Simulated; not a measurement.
For rock-salt ScN, PBE0-D3(BJ) (plane waves, PAW) gives:

lattice parameter a: 4.448 Å
bulk modulus: 230 GPa

**Question.** What does Hartree–Fock (plane waves, PAW) give for the same quantities?

**Answer.** 
- lattice constant a: 4.562 Å (goes up by 2.6 %)
- bulk modulus: 218 GPa (shrinks by 5.2 %)

For comparison: lattice constant a 4.501 Å (measured, room temperature, no zero-point or thermal correction, our sources range from 4.500 to 4.520; as tabulated in Ekuma et al. (2012), arXiv:1206.4277).

Changes are worked out from the printed values.

Unless a cell is named, each level is at its own relaxed cell (PBE0-D3(BJ) 11.00, Hartree–Fock 11.87 Å³/atom).

The program's density-functional and Hartree–Fock values are scalar-relativistic unless marked +SOC, with PAW data made under PBE.
